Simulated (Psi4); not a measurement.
**CAM-B3LYP/cc-pVTZ run of ClF (chlorine monofluoride)**

Aim: the vertical singlet–triplet gap of ClF (chlorine monofluoride) at CAM-B3LYP/cc-pVTZ, from 2 runs. 

Program for the calculation: Psi4 1.11.

1 further run of the same task is left out (it didn't finish).

**Experimental background.**

NIST CCCBDB quotes, for the gas: dipole moment 0.88 D.

How close the calculation comes is told below.

## (1) Starting point

ClF: 2 atoms, total charge 0, spin state singlet. As SMILES, `FCl`. The coordinates come from a PBE0-D4/def2-TZVP relaxation.

Bond lengths: F1–Cl2 1.620 Å.

## (2) Energy and gradient at CAM-B3LYP/cc-pVTZ

Contents of job.inp:

```
memory 2200 MB

molecule {
  F
  Cl 1 R2

  R2 = 1.61967
  units angstrom
  symmetry c1
  no_reorient
  no_com
}

set {
  basis                cc-pVTZ
  puream               true
  e_convergence        1e-09
  d_convergence        1e-08
  scf_type             pk
  dft_radial_points    99
  dft_spherical_points 590
}

e, wfn = gradient('cam-b3lyp', return_wfn=True)
oeprop(wfn, 'MAYER_INDICES', 'WIBERG_LOWDIN_INDICES', 'DIPOLE')
```

Command:

```sh
$ psi4 -i job.inp -o job.out -n 1
```

job.out:

```text
[...]
  Running in c1 symmetry.
[...]
  Nuclear repulsion =   49.988030421326577
[...]
  Multiplicity = 1
[...]
  Nalpha       = 13
  Nbeta        = 13
[...]
    Number of basis functions: 64
[...]
   @RKS iter   1:  -559.98679877081111   -1.72113e-01   4.25506e-03 ADIIS/DIIS
[...]
   @RKS iter  10:  -560.00796512647696   -4.54747e-13   2.00314e-09 DIIS
[...]
    Orbital Energies [Eh]
    ---------------------
    Doubly Occupied:
       1A   -101.716545     2A    -24.807796     3A     -9.616844
       4A     -7.387470     5A     -7.369090     6A     -7.369090
       7A     -1.328158     8A     -0.916282     9A     -0.605712
      10A     -0.565503    11A     -0.565503    12A     -0.398097
      13A     -0.398097
[...]
  @RKS Final Energy:  -560.00796512647696
   => Energetics <=
    Nuclear Repulsion Energy =             49.9880304213265774
    One-Electron Energy =                -873.5736276804734644
    Two-Electron Energy =                 292.9836455345084687
    DFT Exchange-Correlation Energy =     -29.4060134018385888
    Empirical Dispersion Energy =           0.0000000000000000
    VV10 Nonlocal Energy =                  0.0000000000000000
    Total Energy =                       -560.0079651264769609
[...]
  -Total Gradient:
     Atom            X                  Y                   Z
    ------   -----------------  -----------------  -----------------
       1       -0.000000000000     0.000000000000     0.007000271376
       2       -0.000000000000     0.000000000000    -0.006997324638
[...]
 Multipole Moments:
 ------------------------------------------------------------------------------------
     Multipole            Electronic (a.u.)      Nuclear  (a.u.)        Total (a.u.)
 ------------------------------------------------------------------------------------
 L = 1.  Multiply by 2.5417464519 to convert [e a0] to [Debye]
 Dipole X            :         -0.0000000            0.0000000           -0.0000000
 Dipole Y            :         -0.0000000            0.0000000           -0.0000000
 Dipole Z            :         -0.0887797            0.4680760            0.3792963
 Magnitude           :                                                    0.3792963
[...]
```

Run time: 37 s. Hardware: 1 thread of Intel Xeon at 2.50GHz (Skylake/Cascade Lake), shared host; peak memory 0.65 GiB.

## (3) The triplet: a single-point energy at UCAM-B3LYP/cc-pVTZ

Contents of clf.json:

```json
{
  "schema_name": "qcschema_input",
  "schema_version": 1,
  "molecule": {
    "schema_name": "qcschema_molecule",
    "schema_version": 2,
    "symbols": ["F", "Cl"],
    "geometry": [0.0, 0.0, 0.05912953, 0.0, 0.0, 3.11986224],
    "molecular_charge": 0,
    "molecular_multiplicity": 3,
    "fix_symmetry": "c1",
    "fix_com": true,
    "fix_orientation": true
  },
  "driver": "energy",
  "model": {
    "method": "cam-b3lyp",
    "basis": "cc-pVTZ"
  },
  "keywords": {
    "reference": "uks",
    "puream": true,
    "e_convergence": 1e-09,
    "d_convergence": 1e-08,
    "scf_type": "pk",
    "dft_radial_points": 99,
    "dft_spherical_points": 590,
    "maxiter": 100,
    "scf_properties": ["QUADRUPOLE", "LOWDIN_CHARGES", "MULLIKEN_CHARGES"]
  }
}
```

Command:

```sh
$ psi4 --qcschema clf.json -n 1 --memory 2200MB
```

stdout, cut to the lines that bear on the results:

```text
[...]
  Running in c1 symmetry.
[...]
  Nuclear repulsion =   49.988030480453162
[...]
  Multiplicity = 3
[...]
  Nalpha       = 14
  Nbeta        = 12
[...]
    Number of basis functions: 64
[...]
   @UKS iter   1:  -559.85559272927617   -4.09072e-02   5.19981e-03 ADIIS/DIIS
[...]
   @UKS iter  12:  -559.88946573201986   -6.82121e-13   2.84475e-09 DIIS
[...]
   @S^2 Observed:                2.006001565E+00
[...]
  @UKS Final Energy:  -559.88946573201986
   => Energetics <=
    Nuclear Repulsion Energy =             49.9880304804531619
    One-Electron Energy =                -873.5431073184864772
    Two-Electron Energy =                 293.0958980625217691
    DFT Exchange-Correlation Energy =     -29.4302869565084855
    Empirical Dispersion Energy =           0.0000000000000000
    VV10 Nonlocal Energy =                  0.0000000000000000
    Total Energy =                       -559.8894657320199713
[...]
 Multipole Moments:
 ------------------------------------------------------------------------------------
     Multipole            Electronic (a.u.)      Nuclear  (a.u.)        Total (a.u.)
 ------------------------------------------------------------------------------------
 L = 1.  Multiply by 2.5417464519 to convert [e a0] to [Debye]
 Dipole X            :          0.0000000            0.0000000            0.0000000
 Dipole Y            :         -0.0000000            0.0000000           -0.0000000
 Dipole Z            :        -53.2028487           53.5698238            0.3669752
 Magnitude           :                                                    0.3669752
 L = 2.  Multiply by 1.3450342976 to convert [e a0^2] to [Debye ang]
 Quadrupole XX       :        -11.7973590            0.0000000          -11.7973590
 Quadrupole XY       :         -0.0009638            0.0000000           -0.0009638
[...]
  Mulliken Charges: (a.u.)
   Center  Symbol    Alpha    Beta     Spin     Total
       1     F     4.84430  4.33676  0.50754 -0.18105
       2    CL     9.15570  7.66324  1.49246  0.18105
   Total alpha = 14.00000, Total beta = 12.00000, Total charge = -0.00000
  Lowdin Charges: (a.u.)
   Center  Symbol    Alpha    Beta     Spin     Total
       1     F     4.85787  4.29405  0.56382 -0.15192
       2    CL     9.14213  7.70595  1.43618  0.15192
  Total alpha = 14.00000, Total beta = 12.00000, Total charge =  0.00000
[...]
```

The result, in JSON:

```text
{
 "driver": "energy",
 "model": {
  "method": "cam-b3lyp",
  "basis": "cc-pVTZ"
 },
 "success": true,
 "return_result": -559.8894657320199,
 "properties": {
  "calcinfo_nbasis": 64,
  "calcinfo_nmo": 64,
  "calcinfo_nalpha": 14,
  "calcinfo_nbeta": 12,
  "calcinfo_natom": 2,
  "nuclear_repulsion_energy": 49.98803048045316,
  "return_energy": -559.8894657320199,
  "scf_one_electron_energy": -873.5431073184865,
  "scf_two_electron_energy": 293.09589806252177,
  "scf_xc_energy": -29.430286956508485,
  "scf_dipole_moment": [4.1047452057985745e-15, -1.3757646633191335e-16, 0.3669751979208016],
  "scf_total_energy": -559.8894657320199,
  "scf_iterations": 12
 }
}
```

It took 20 s on 1 thread of Intel Xeon at 2.50GHz (Skylake/Cascade Lake), shared host; peak memory 0.64 GiB.

## (4) Summary of results

Level: CAM-B3LYP/cc-pVTZ.

```
                                        quantity          value
                           singlet: total energy  -560.00797 Eh
                          singlet: dipole moment         0.96 D
                            singlet: HOMO energy      -10.83 eV
                            singlet: LUMO energy       -1.57 eV
                          singlet: HOMO–LUMO gap        9.26 eV
               singlet: largest force on an atom     0.360 eV/Å
                           triplet: total energy  -559.88947 Eh
                          triplet: dipole moment         0.93 D
     triplet: HOMO energy (highest over α and β)       -7.58 eV
      triplet: LUMO energy (lowest over α and β)       -4.76 eV
                                   triplet: ⟨S²⟩          2.006
vertical energy of the triplet above the singlet       3.225 eV
```

What this shows: At this shape the triplet lies 3.22 eV (311 kJ/mol) above the singlet. The largest force (singlet) is 0.36 eV/Å: the shape isn't a stationary point for this species at this level. At CAM-B3LYP/cc-pVTZ: The measured dipole moment is 0.88 D (NIST CCCBDB); the computed value is 0.08 D (10 %) too high.
